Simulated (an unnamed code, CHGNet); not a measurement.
For tetradymite Bi₂Se₃, the machine-learned potential CHGNet-r²SCAN (trained on r²SCAN data) gives:

| Property | Result |
|---|---|
| lattice parameter a | 4.285 Å |
| lattice parameter c | 27.990 Å |
| formation enthalpy | -0.452 eV/atom |

Problem. What does HSE06 (plane waves, PAW; the unnamed code) give for the same quantities?

Solution. 
- lattice constant a: 4.145 Å (shrinks by 3.3 %)
- lattice parameter c: 31.228 Å (increases by 12 %)
- formation enthalpy: -0.388 eV/atom (moves by +0.064 eV/atom)

For comparison: lattice constant a 4.143 Å (measured, temperature not stated, no zero-point or thermal correction; as tabulated in Luo et al. (2012), arXiv:1308.1523); lattice parameter c 28.636 Å (measured, temperature not stated, no zero-point or thermal correction; as tabulated in Luo et al. (2012), arXiv:1308.1523); formation enthalpy -0.291 ± 0.007 eV/atom (measured, 298 K, copied from a table, unchecked, not corrected to a static lattice; as tabulated in Wang et al. (2021), doi:10.1038/s41598-021-94550-5).

Changes are worked out from the printed values.

Unless a cell is named, each level is at its own relaxed cell (CHGNet-r²SCAN 29.68, HSE06 30.98 Å³/atom).

Levels without +SOC leave out spin–orbit coupling, which shifts energies and cells of such heavy elements.

Caveats: the cell comes from a level without a dispersion term, which matters for the spacing of layers, chains or molecules (HSE06); the cell is wider in a and shorter in c than the HSE06 one, though both keep the tetradymite structure (CHGNet-r²SCAN). The unnamed code's density-functional and Hartree–Fock values are scalar-relativistic unless marked +SOC, with PAW data made under PBE.
